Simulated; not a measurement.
# NaC (quartet): B3LYP, r2SCAN0 over a scan of the distance C1–Na2, cc-pVTZ

Aim: run NaC (quartet) with these functionals over a scan of the distance C1–Na2, and hold them against the top wave-function level at the same points.

Method: cc-pVTZ, all electrons in the functionals; program: unnamed code, Gaussian basis.

Plan: B3LYP, r2SCAN0, at 1.817 Å; 1.977 Å; 2.229 Å; 2.394 Å; 2.681 Å; 3.147 Å; 3.643 Å; 4.100 Å; 4.855 Å; 6.075 Å; 7.389 Å.

55 further runs of the same task are left out: 42 for a known fault of the program, 10 that didn't finish, 3 set aside as unsound or not needed. Runs told in other sessions of the task aren't counted.

## 1. What is computed

The geometry derives from a PBE0/def2-TZVP stationary point (not a proven minimum). One bond is set to the value named and the two fragments are kept rigid.

2 atoms, charge 0, spin multiplicity 4.

Atoms are counted from 1 here; the program's logs count them from 0.

Bond lengths: C1–Na2 2.229 Å.

No dispersion term is added. B3LYP takes the VWN-RPA correlation.

The geometry shown and the zero of energy belong to the point 2.229 Å. The yardstick, FCI, and other wave-function levels (R restricted, U unrestricted, valence and pair active spaces) come from earlier runs.

## 2. B3LYP, 1.817 Å

in.yaml reads:

```yaml
crystal:
  periodic: [false, false, false]
  atoms:
    - {symbol: C, position_ang: [0.000000, 0.000000, 0.000000]}
    - {symbol: Na, position_ang: [0.000000, 0.000000, 1.817000]}
basis:
  gaussian: {orbitals: cc-pVTZ}
magnetization: {spin_polarized: true, initial_magnetization: 3}
hamiltonian: {xc: {name: B3LYP}}
```

Run with:

```
$ dft run in.yaml --threads 1 --pin off --events-out ev --progress --plain --max-ram 2393MiB
```

Log:

```text
Functional definition: B3LYP
  name "B3LYP"
  cite "Stephens, Devlin, Chabalowski & Frisch, J. Phys. Chem. 98, 11623 (1994) doi:10.1021/j100096a001"
  cite "Becke, Phys. Rev. A 38, 3098 (1988) doi:10.1103/PhysRevA.38.3098"
  cite "Lee, Yang & Parr, Phys. Rev. B 37, 785 (1988) doi:10.1103/PhysRevB.37.785"
  cite "Vosko, Wilk & Nusair, Can. J. Phys. 58, 1200 (1980) doi:10.1139/p80-159"
  parameter a0 = 0.2
  parameter ax = 0.72
  parameter ac = 0.81
  exchange = (1 - a0 - ax)*slater_x + ax*b88_x + a0*exact_x
  correlation = (1 - ac)*vwn_rpa_c + ac*lyp_c
428 factors; their error is unknown
mean field evaluation 1: about -5444.6154 eV, gradient 2.1e1 eV
mean field evaluation 2: about -5434.0671 eV, gradient 3.7e1 eV
mean field evaluation 4: about -5447.4489 eV, gradient 8.2e-1 eV
mean field evaluation 8: about -5447.4725 eV, gradient 1.6e-2 eV
mean field -5447.47245561 eV, -200.1909203142 hartree, gradient 4.4e-5 eV, S^2 3.753566; 0 other end points of the search recorded, 0 dependent functions left out
reference -5447.47268732 eV, -200.1909288294 hartree; 10, 7 occupied and 54, 57 virtual orbitals, 428 factors
Total energy: -5447.47268732 eV, -200.1909288294 hartree
```

Wall time 1.9 s (1 thread of Arm Neoverse V1, shared host).

From the report: ⟨S²⟩ of the determinant 3.754 (pure quartet: 3.75).

## 3. B3LYP, 1.977 Å

in.yaml: that of step 2 with these lines changed.

```diff
@@ -4,3 +4,3 @@
     - {symbol: C, position_ang: [0.000000, 0.000000, 0.000000]}
-    - {symbol: Na, position_ang: [0.000000, 0.000000, 1.817000]}
+    - {symbol: Na, position_ang: [0.000000, 0.000000, 1.977000]}
 basis:
```

Same command.

Log:

```text
Functional definition: B3LYP
  name "B3LYP"
  cite "Stephens, Devlin, Chabalowski & Frisch, J. Phys. Chem. 98, 11623 (1994) doi:10.1021/j100096a001"
  cite "Becke, Phys. Rev. A 38, 3098 (1988) doi:10.1103/PhysRevA.38.3098"
  cite "Lee, Yang & Parr, Phys. Rev. B 37, 785 (1988) doi:10.1103/PhysRevB.37.785"
  cite "Vosko, Wilk & Nusair, Can. J. Phys. 58, 1200 (1980) doi:10.1139/p80-159"
  parameter a0 = 0.2
  parameter ax = 0.72
  parameter ac = 0.81
  exchange = (1 - a0 - ax)*slater_x + ax*b88_x + a0*exact_x
  correlation = (1 - ac)*vwn_rpa_c + ac*lyp_c
428 factors; their error is unknown
mean field evaluation 1: about -5445.3226 eV, gradient 2.0e1 eV
mean field evaluation 2: about -5433.5378 eV, gradient 3.7e1 eV
mean field evaluation 4: about -5448.0454 eV, gradient 8.8e-1 eV
mean field evaluation 8: about -5448.0703 eV, gradient 1.3e-2 eV
mean field -5448.07031707 eV, -200.2128913175 hartree, gradient 5.4e-5 eV, S^2 3.753350; 0 other end points of the search recorded, 0 dependent functions left out
reference -5448.07055253 eV, -200.2128999706 hartree; 10, 7 occupied and 54, 57 virtual orbitals, 428 factors
Total energy: -5448.07055253 eV, -200.2128999706 hartree
```

It took 2 s on 1 thread of Arm Neoverse V1, shared host.

From the report: ⟨S²⟩ of the determinant 3.753 (pure quartet: 3.75).

## 4. B3LYP, 2.229 Å

in.yaml: that of step 3 with these lines changed.

```diff
@@ -4,3 +4,3 @@
     - {symbol: C, position_ang: [0.000000, 0.000000, 0.000000]}
-    - {symbol: Na, position_ang: [0.000000, 0.000000, 1.977000]}
+    - {symbol: Na, position_ang: [0.000000, 0.000000, 2.228800]}
 basis:
```

Launched as before.

Log (excerpt; [...] marks lines left out):

```text
Functional definition: B3LYP
  name "B3LYP"
  cite "Stephens, Devlin, Chabalowski & Frisch, J. Phys. Chem. 98, 11623 (1994) doi:10.1021/j100096a001"
  cite "Becke, Phys. Rev. A 38, 3098 (1988) doi:10.1103/PhysRevA.38.3098"
  cite "Lee, Yang & Parr, Phys. Rev. B 37, 785 (1988) doi:10.1103/PhysRevB.37.785"
  cite "Vosko, Wilk & Nusair, Can. J. Phys. 58, 1200 (1980) doi:10.1139/p80-159"
[...]
428 factors; their error is unknown
[...]
mean field -5448.34102593 eV, -200.2228396849 hartree, gradient 2.0e-5 eV, S^2 3.753126; 0 other end points of the search recorded, 0 dependent functions left out
reference -5448.34126676 eV, -200.2228485350 hartree; 10, 7 occupied and 54, 57 virtual orbitals, 428 factors
Total energy: -5448.34126676 eV, -200.2228485350 hartree
```

It took 2 s on 1 thread of Arm Neoverse V1, shared host.

From the report: ⟨S²⟩ of the determinant 3.753 (pure quartet: 3.75).

## 5. B3LYP, 2.394 Å

in.yaml: that of step 4 with these lines changed.

```diff
@@ -4,3 +4,3 @@
     - {symbol: C, position_ang: [0.000000, 0.000000, 0.000000]}
-    - {symbol: Na, position_ang: [0.000000, 0.000000, 2.228800]}
+    - {symbol: Na, position_ang: [0.000000, 0.000000, 2.394000]}
 basis:
```

Same command.

Log (excerpt; [...] marks lines left out):

```text
Functional definition: B3LYP
  name "B3LYP"
  cite "Stephens, Devlin, Chabalowski & Frisch, J. Phys. Chem. 98, 11623 (1994) doi:10.1021/j100096a001"
  cite "Becke, Phys. Rev. A 38, 3098 (1988) doi:10.1103/PhysRevA.38.3098"
  cite "Lee, Yang & Parr, Phys. Rev. B 37, 785 (1988) doi:10.1103/PhysRevB.37.785"
  cite "Vosko, Wilk & Nusair, Can. J. Phys. 58, 1200 (1980) doi:10.1139/p80-159"
[...]
428 factors; their error is unknown
[...]
mean field -5448.29787829 eV, -200.2212540382 hartree, gradient 3.4e-5 eV, S^2 3.753019; 1 other end points of the search recorded, 0 dependent functions left out
reference -5448.29812177 eV, -200.2212629860 hartree; 10, 7 occupied and 54, 57 virtual orbitals, 428 factors
Total energy: -5448.29812177 eV, -200.2212629860 hartree
```

Run time: 2 s. Hardware: 1 thread of Arm Neoverse V1, shared host.

From the report: ⟨S²⟩ of the determinant 3.753 (pure quartet: 3.75).

From 2.229 Å: +1.0 kcal/mol.

## 6. B3LYP, 2.681 Å

in.yaml: that of step 5 with these lines changed.

```diff
@@ -4,3 +4,3 @@
     - {symbol: C, position_ang: [0.000000, 0.000000, 0.000000]}
-    - {symbol: Na, position_ang: [0.000000, 0.000000, 2.394000]}
+    - {symbol: Na, position_ang: [0.000000, 0.000000, 2.681000]}
 basis:
```

The command is unchanged.

Log (excerpt; [...] marks lines left out):

```text
Functional definition: B3LYP
  name "B3LYP"
  cite "Stephens, Devlin, Chabalowski & Frisch, J. Phys. Chem. 98, 11623 (1994) doi:10.1021/j100096a001"
  cite "Becke, Phys. Rev. A 38, 3098 (1988) doi:10.1103/PhysRevA.38.3098"
  cite "Lee, Yang & Parr, Phys. Rev. B 37, 785 (1988) doi:10.1103/PhysRevB.37.785"
  cite "Vosko, Wilk & Nusair, Can. J. Phys. 58, 1200 (1980) doi:10.1139/p80-159"
[...]
428 factors; their error is unknown
[...]
mean field -5448.06328384 eV, -200.2126328512 hartree, gradient 1.0e-5 eV, S^2 3.752924; 1 other end points of the search recorded, 0 dependent functions left out
reference -5448.06353037 eV, -200.2126419109 hartree; 10, 7 occupied and 54, 57 virtual orbitals, 428 factors
Total energy: -5448.06353037 eV, -200.2126419109 hartree
```

Run time: 1.8 s. Hardware: 1 thread of Arm Neoverse V1, shared host.

From the report: ⟨S²⟩ of the determinant 3.753 (pure quartet: 3.75).

From 2.229 Å: +6.4 kcal/mol.

## 7. B3LYP, 3.147 Å

in.yaml: that of step 6 with these lines changed.

```diff
@@ -4,3 +4,3 @@
     - {symbol: C, position_ang: [0.000000, 0.000000, 0.000000]}
-    - {symbol: Na, position_ang: [0.000000, 0.000000, 2.681000]}
+    - {symbol: Na, position_ang: [0.000000, 0.000000, 3.147000]}
 basis:
```

The command is unchanged.

Log (excerpt; [...] marks lines left out):

```text
Functional definition: B3LYP
  name "B3LYP"
  cite "Stephens, Devlin, Chabalowski & Frisch, J. Phys. Chem. 98, 11623 (1994) doi:10.1021/j100096a001"
  cite "Becke, Phys. Rev. A 38, 3098 (1988) doi:10.1103/PhysRevA.38.3098"
  cite "Lee, Yang & Parr, Phys. Rev. B 37, 785 (1988) doi:10.1103/PhysRevB.37.785"
  cite "Vosko, Wilk & Nusair, Can. J. Phys. 58, 1200 (1980) doi:10.1139/p80-159"
[...]
428 factors; their error is unknown
[...]
mean field -5447.61644069 eV, -200.1962116683 hartree, gradient 2.0e-5 eV, S^2 3.753007; 4 other end points of the search recorded, 0 dependent functions left out
reference -5447.61668937 eV, -200.1962208072 hartree; 10, 7 occupied and 54, 57 virtual orbitals, 428 factors
Total energy: -5447.61668937 eV, -200.1962208072 hartree
```

Wall time 3.7 s (1 thread of Arm Neoverse V1, shared host).

From the report: ⟨S²⟩ of the determinant 3.753 (pure quartet: 3.75).

From 2.229 Å: +16.7 kcal/mol.

## 8. B3LYP, 3.643 Å

in.yaml: that of step 7 with these lines changed.

```diff
@@ -4,3 +4,3 @@
     - {symbol: C, position_ang: [0.000000, 0.000000, 0.000000]}
-    - {symbol: Na, position_ang: [0.000000, 0.000000, 3.147000]}
+    - {symbol: Na, position_ang: [0.000000, 0.000000, 3.643000]}
 basis:
```

The command is unchanged.

Log (excerpt; [...] marks lines left out):

```text
Functional definition: B3LYP
  name "B3LYP"
  cite "Stephens, Devlin, Chabalowski & Frisch, J. Phys. Chem. 98, 11623 (1994) doi:10.1021/j100096a001"
  cite "Becke, Phys. Rev. A 38, 3098 (1988) doi:10.1103/PhysRevA.38.3098"
  cite "Lee, Yang & Parr, Phys. Rev. B 37, 785 (1988) doi:10.1103/PhysRevB.37.785"
  cite "Vosko, Wilk & Nusair, Can. J. Phys. 58, 1200 (1980) doi:10.1139/p80-159"
[...]
428 factors; their error is unknown
[...]
mean field -5447.25385599 eV, -200.1828869265 hartree, gradient 1.0e-6 eV, S^2 3.753095; 1 other end points of the search recorded, 0 dependent functions left out
reference -5447.25409956 eV, -200.1828958774 hartree; 10, 7 occupied and 54, 57 virtual orbitals, 428 factors
Total energy: -5447.25409956 eV, -200.1828958774 hartree
```

Wall time 3.9 s (1 thread of Arm Neoverse V1, shared host).

From the report: ⟨S²⟩ of the determinant 3.753 (pure quartet: 3.75).

From 2.229 Å: +25.1 kcal/mol.

## 9. B3LYP, 4.100 Å

in.yaml: that of step 8 with these lines changed.

```diff
@@ -4,3 +4,3 @@
     - {symbol: C, position_ang: [0.000000, 0.000000, 0.000000]}
-    - {symbol: Na, position_ang: [0.000000, 0.000000, 3.643000]}
+    - {symbol: Na, position_ang: [0.000000, 0.000000, 4.100000]}
 basis:
```

Same command.

Log (excerpt; [...] marks lines left out):

```text
Functional definition: B3LYP
  name "B3LYP"
  cite "Stephens, Devlin, Chabalowski & Frisch, J. Phys. Chem. 98, 11623 (1994) doi:10.1021/j100096a001"
  cite "Becke, Phys. Rev. A 38, 3098 (1988) doi:10.1103/PhysRevA.38.3098"
  cite "Lee, Yang & Parr, Phys. Rev. B 37, 785 (1988) doi:10.1103/PhysRevB.37.785"
  cite "Vosko, Wilk & Nusair, Can. J. Phys. 58, 1200 (1980) doi:10.1139/p80-159"
[...]
428 factors; their error is unknown
[...]
mean field -5447.03012022 eV, -200.1746647886 hartree, gradient 6.7e-6 eV, S^2 3.753098; 5 other end points of the search recorded, 0 dependent functions left out
reference -5447.03036147 eV, -200.1746736543 hartree; 10, 7 occupied and 54, 57 virtual orbitals, 428 factors
Total energy: -5447.03036147 eV, -200.1746736543 hartree
```

It took 8 s on 1 thread of Arm Neoverse V1, shared host.

From the report: ⟨S²⟩ of the determinant 3.753 (pure quartet: 3.75).

From 2.229 Å: +30.2 kcal/mol.

## 10. B3LYP, 4.855 Å

in.yaml: that of step 9 with these lines changed.

```diff
@@ -4,3 +4,3 @@
     - {symbol: C, position_ang: [0.000000, 0.000000, 0.000000]}
-    - {symbol: Na, position_ang: [0.000000, 0.000000, 4.100000]}
+    - {symbol: Na, position_ang: [0.000000, 0.000000, 4.855000]}
 basis:
```

Launched as before.

Log (excerpt; [...] marks lines left out):

```text
Functional definition: B3LYP
  name "B3LYP"
  cite "Stephens, Devlin, Chabalowski & Frisch, J. Phys. Chem. 98, 11623 (1994) doi:10.1021/j100096a001"
  cite "Becke, Phys. Rev. A 38, 3098 (1988) doi:10.1103/PhysRevA.38.3098"
  cite "Lee, Yang & Parr, Phys. Rev. B 37, 785 (1988) doi:10.1103/PhysRevB.37.785"
  cite "Vosko, Wilk & Nusair, Can. J. Phys. 58, 1200 (1980) doi:10.1139/p80-159"
[...]
428 factors; their error is unknown
[...]
mean field -5446.81169337 eV, -200.1666377496 hartree, gradient 5.2e-6 eV, S^2 3.753039; 4 other end points of the search recorded, 0 dependent functions left out
reference -5446.81193811 eV, -200.1666467436 hartree; 10, 7 occupied and 54, 57 virtual orbitals, 428 factors
Total energy: -5446.81193811 eV, -200.1666467436 hartree
```

It took 8 s on 1 thread of Arm Neoverse V1, shared host.

From the report: ⟨S²⟩ of the determinant 3.753 (pure quartet: 3.75).

From 2.229 Å: +35.3 kcal/mol.

## 11. B3LYP, 6.075 Å

in.yaml: that of step 10 with these lines changed.

```diff
@@ -4,3 +4,3 @@
     - {symbol: C, position_ang: [0.000000, 0.000000, 0.000000]}
-    - {symbol: Na, position_ang: [0.000000, 0.000000, 4.855000]}
+    - {symbol: Na, position_ang: [0.000000, 0.000000, 6.075000]}
 basis:
```

The command is unchanged.

Log (excerpt; [...] marks lines left out):

```text
Functional definition: B3LYP
  name "B3LYP"
  cite "Stephens, Devlin, Chabalowski & Frisch, J. Phys. Chem. 98, 11623 (1994) doi:10.1021/j100096a001"
  cite "Becke, Phys. Rev. A 38, 3098 (1988) doi:10.1103/PhysRevA.38.3098"
  cite "Lee, Yang & Parr, Phys. Rev. B 37, 785 (1988) doi:10.1103/PhysRevB.37.785"
  cite "Vosko, Wilk & Nusair, Can. J. Phys. 58, 1200 (1980) doi:10.1139/p80-159"
[...]
428 factors; their error is unknown
[...]
mean field -5446.65871936 eV, -200.1610160586 hartree, gradient 1.5e-6 eV, S^2 3.752950; 5 other end points of the search recorded, 0 dependent functions left out
reference -5446.65897602 eV, -200.1610254907 hartree; 10, 7 occupied and 54, 57 virtual orbitals, 428 factors
Total energy: -5446.65897602 eV, -200.1610254907 hartree
```

Run time: 8 s. Hardware: 1 thread of Arm Neoverse V1, shared host.

From the report: ⟨S²⟩ of the determinant 3.753 (pure quartet: 3.75).

From 2.229 Å: +38.8 kcal/mol.

## 12. B3LYP, 7.389 Å

in.yaml: that of step 11 with these lines changed.

```diff
@@ -4,3 +4,3 @@
     - {symbol: C, position_ang: [0.000000, 0.000000, 0.000000]}
-    - {symbol: Na, position_ang: [0.000000, 0.000000, 6.075000]}
+    - {symbol: Na, position_ang: [0.000000, 0.000000, 7.389000]}
 basis:
```

The command is unchanged.

Log (excerpt; [...] marks lines left out):

```text
Functional definition: B3LYP
  name "B3LYP"
  cite "Stephens, Devlin, Chabalowski & Frisch, J. Phys. Chem. 98, 11623 (1994) doi:10.1021/j100096a001"
  cite "Becke, Phys. Rev. A 38, 3098 (1988) doi:10.1103/PhysRevA.38.3098"
  cite "Lee, Yang & Parr, Phys. Rev. B 37, 785 (1988) doi:10.1103/PhysRevB.37.785"
  cite "Vosko, Wilk & Nusair, Can. J. Phys. 58, 1200 (1980) doi:10.1139/p80-159"
[...]
428 factors; their error is unknown
[...]
mean field -5446.60189962 eV, -200.1589279717 hartree, gradient 3.4e-6 eV, S^2 3.752944; 4 other end points of the search recorded, 0 dependent functions left out
reference -5446.60217031 eV, -200.1589379194 hartree; 10, 7 occupied and 54, 57 virtual orbitals, 428 factors
Total energy: -5446.60217031 eV, -200.1589379194 hartree
```

Run time: 8 s. Hardware: 1 thread of Arm Neoverse V1, shared host.

From the report: ⟨S²⟩ of the determinant 3.753 (pure quartet: 3.75).

From 2.229 Å: +40.1 kcal/mol.

## 13. r2SCAN0, 1.817 Å

in.yaml reads:

```yaml
crystal:
  periodic: [false, false, false]
  atoms:
    - {symbol: C, position_ang: [0.000000, 0.000000, 0.000000]}
    - {symbol: Na, position_ang: [0.000000, 0.000000, 1.817000]}
basis:
  gaussian: {orbitals: cc-pVTZ}
magnetization: {spin_polarized: true, initial_magnetization: 3}
hamiltonian: {xc: {name: r2SCAN0}}
```

Launched as before.

Log (excerpt; [...] marks lines left out):

```text
Functional definition: r2SCAN0
  name "r2SCAN0"
  cite "Bursch, Neugebauer, Ehlert & Grimme, J. Chem. Phys. 156, 134105 (2022) doi:10.1063/5.0086040"
  cite "Furness, Kaplan, Ning, Perdew & Sun, J. Phys. Chem. Lett. 11, 8208 (2020) doi:10.1021/acs.jpclett.0c02405"
  cite "Furness, Kaplan, Ning, Perdew & Sun, J. Phys. Chem. Lett. 11, 9248 (2020) doi:10.1021/acs.jpclett.0c03077"
  parent r2scan
[...]
440 factors; their error is unknown
[...]
mean field -5445.55931235 eV, -200.1206135963 hartree, gradient 6.1e-5 eV, S^2 3.754380; 0 other end points of the search recorded, 0 dependent functions left out
reference -5445.55934456 eV, -200.1206147800 hartree; 10, 7 occupied and 54, 57 virtual orbitals, 440 factors
Total energy: -5445.55934456 eV, -200.1206147800 hartree
```

It took 3.7 s on 1 thread of Arm Neoverse V1, shared host.

From the report: ⟨S²⟩ of the determinant 3.754 (pure quartet: 3.75).

## 14. r2SCAN0, 1.977 Å

in.yaml: that of step 13 with these lines changed.

```diff
@@ -4,3 +4,3 @@
     - {symbol: C, position_ang: [0.000000, 0.000000, 0.000000]}
-    - {symbol: Na, position_ang: [0.000000, 0.000000, 1.817000]}
+    - {symbol: Na, position_ang: [0.000000, 0.000000, 1.977000]}
 basis:
```

Same command.

Log (excerpt; [...] marks lines left out):

```text
Functional definition: r2SCAN0
  name "r2SCAN0"
  cite "Bursch, Neugebauer, Ehlert & Grimme, J. Chem. Phys. 156, 134105 (2022) doi:10.1063/5.0086040"
  cite "Furness, Kaplan, Ning, Perdew & Sun, J. Phys. Chem. Lett. 11, 8208 (2020) doi:10.1021/acs.jpclett.0c02405"
  cite "Furness, Kaplan, Ning, Perdew & Sun, J. Phys. Chem. Lett. 11, 9248 (2020) doi:10.1021/acs.jpclett.0c03077"
  parent r2scan
[...]
440 factors; their error is unknown
[...]
mean field -5446.17075243 eV, -200.1430836047 hartree, gradient 4.6e-5 eV, S^2 3.754099; 0 other end points of the search recorded, 0 dependent functions left out
reference -5446.17078625 eV, -200.1430848476 hartree; 10, 7 occupied and 54, 57 virtual orbitals, 440 factors
Total energy: -5446.17078625 eV, -200.1430848476 hartree
```

It took 4 s on 1 thread of Arm Neoverse V1, shared host.

From the report: ⟨S²⟩ of the determinant 3.754 (pure quartet: 3.75).

## 15. r2SCAN0, 2.229 Å

in.yaml: that of step 14 with these lines changed.

```diff
@@ -4,3 +4,3 @@
     - {symbol: C, position_ang: [0.000000, 0.000000, 0.000000]}
-    - {symbol: Na, position_ang: [0.000000, 0.000000, 1.977000]}
+    - {symbol: Na, position_ang: [0.000000, 0.000000, 2.228800]}
 basis:
```

Launched as before.

Log (excerpt; [...] marks lines left out):

```text
Functional definition: r2SCAN0
  name "r2SCAN0"
  cite "Bursch, Neugebauer, Ehlert & Grimme, J. Chem. Phys. 156, 134105 (2022) doi:10.1063/5.0086040"
  cite "Furness, Kaplan, Ning, Perdew & Sun, J. Phys. Chem. Lett. 11, 8208 (2020) doi:10.1021/acs.jpclett.0c02405"
  cite "Furness, Kaplan, Ning, Perdew & Sun, J. Phys. Chem. Lett. 11, 9248 (2020) doi:10.1021/acs.jpclett.0c03077"
  parent r2scan
[...]
440 factors; their error is unknown
[...]
mean field -5446.43538863 eV, -200.1528088058 hartree, gradient 8.0e-5 eV, S^2 3.753827; 0 other end points of the search recorded, 0 dependent functions left out
reference -5446.43542533 eV, -200.1528101544 hartree; 10, 7 occupied and 54, 57 virtual orbitals, 440 factors
Total energy: -5446.43542533 eV, -200.1528101544 hartree
```

It took 3.2 s on 1 thread of Arm Neoverse V1, shared host.

From the report: ⟨S²⟩ of the determinant 3.754 (pure quartet: 3.75).

## 16. r2SCAN0, 2.394 Å

in.yaml: that of step 15 with these lines changed.

```diff
@@ -4,3 +4,3 @@
     - {symbol: C, position_ang: [0.000000, 0.000000, 0.000000]}
-    - {symbol: Na, position_ang: [0.000000, 0.000000, 2.228800]}
+    - {symbol: Na, position_ang: [0.000000, 0.000000, 2.394000]}
 basis:
```

Launched as before.

Log (excerpt; [...] marks lines left out):

```text
Functional definition: r2SCAN0
  name "r2SCAN0"
  cite "Bursch, Neugebauer, Ehlert & Grimme, J. Chem. Phys. 156, 134105 (2022) doi:10.1063/5.0086040"
  cite "Furness, Kaplan, Ning, Perdew & Sun, J. Phys. Chem. Lett. 11, 8208 (2020) doi:10.1021/acs.jpclett.0c02405"
  cite "Furness, Kaplan, Ning, Perdew & Sun, J. Phys. Chem. Lett. 11, 9248 (2020) doi:10.1021/acs.jpclett.0c03077"
  parent r2scan
[...]
440 factors; their error is unknown
[...]
mean field -5446.37720061 eV, -200.1506704355 hartree, gradient 8.8e-5 eV, S^2 3.753691; 0 other end points of the search recorded, 0 dependent functions left out
reference -5446.37723933 eV, -200.1506718584 hartree; 10, 7 occupied and 54, 57 virtual orbitals, 440 factors
Total energy: -5446.37723933 eV, -200.1506718584 hartree
```

It took 3.2 s on 1 thread of Arm Neoverse V1, shared host.

From the report: ⟨S²⟩ of the determinant 3.754 (pure quartet: 3.75).

From 2.229 Å: +1.3 kcal/mol.

## 17. r2SCAN0, 2.681 Å

in.yaml: that of step 16 with these lines changed.

```diff
@@ -4,3 +4,3 @@
     - {symbol: C, position_ang: [0.000000, 0.000000, 0.000000]}
-    - {symbol: Na, position_ang: [0.000000, 0.000000, 2.394000]}
+    - {symbol: Na, position_ang: [0.000000, 0.000000, 2.681000]}
 basis:
```

The command is unchanged.

Log (excerpt; [...] marks lines left out):

```text
Functional definition: r2SCAN0
  name "r2SCAN0"
  cite "Bursch, Neugebauer, Ehlert & Grimme, J. Chem. Phys. 156, 134105 (2022) doi:10.1063/5.0086040"
  cite "Furness, Kaplan, Ning, Perdew & Sun, J. Phys. Chem. Lett. 11, 8208 (2020) doi:10.1021/acs.jpclett.0c02405"
  cite "Furness, Kaplan, Ning, Perdew & Sun, J. Phys. Chem. Lett. 11, 9248 (2020) doi:10.1021/acs.jpclett.0c03077"
  parent r2scan
[...]
440 factors; their error is unknown
[...]
mean field -5446.10373080 eV, -200.1406206053 hartree, gradient 1.5e-5 eV, S^2 3.753581; 1 other end points of the search recorded, 0 dependent functions left out
reference -5446.10377116 eV, -200.1406220884 hartree; 10, 7 occupied and 54, 57 virtual orbitals, 440 factors
Total energy: -5446.10377116 eV, -200.1406220884 hartree
```

Wall time 3.6 s (1 thread of Arm Neoverse V1, shared host).

From the report: ⟨S²⟩ of the determinant 3.754 (pure quartet: 3.75).

From 2.229 Å: +7.6 kcal/mol.

[end of part 1 of 2]
